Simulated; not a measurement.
CdO:
```yaml
crystal:
  lattice:
    - [0.00000, 2.38389, 2.38389]
    - [2.38389, 0.00000, 2.38389]
    - [2.38389, 2.38389, 0.00000]
  atoms:
    - { symbol: Cd, position: [0.00000, 0.00000, 0.00000] }
    - { symbol: O, position: [0.50000, 0.50000, 0.50000] }
```

Relaxed with PBE. Special points in fractions of this cell's reciprocal vectors: Γ (0.000, 0.000, 0.000); X (0.500, 0.000, 0.500); U (0.625, 0.250, 0.625); K (0.375, 0.375, 0.750); L (0.500, 0.500, 0.500); W (0.500, 0.250, 0.750).

Question: List the band energies nearest the Fermi level at these points for the unnamed program at the PBE level (PAW).

Answer: In eV from the Fermi level; about four levels below and three above (degenerate sets whole), none deeper than 8.9 eV; … stands for higher levels left out; points with the same levels are listed once.

```json
[
 {"k": "Γ", "below": "-1.25 -1.25 -1.25 -0.54", "above": "…"},
 {"k": "X", "below": "-5.80 -4.06 -2.16 -2.16", "above": "3.68 …"},
 {"k": "U", "below": "-6.04 -3.23 -2.77 -1.22", "above": "5.17 …"},
 {"k": "L", "below": "-6.18 -6.18 -3.75 -0.05 -0.05", "above": "4.36 …"},
 {"k": "W", "below": "-5.89 -2.84 -2.84 -1.83", "above": "5.71 …"}
]
```

Space group Fm-3m (rock salt). Symmetry was held in the PBE relaxation. The volume moved by 16 % from the start of the relaxation. The measured gap is 0.84 eV (lower of two indirect gaps; 0 K or low temperature; 100 K; as given in E. Menéndez-Proupin, G. Gutiérrez, E. Palmero et al., Physical Review B (2004), arXiv:cond-mat/0405700), which this level misses. Spin–orbit coupling is left out wherever it is not named.

Potentials: the later of the program's two PAW sets.
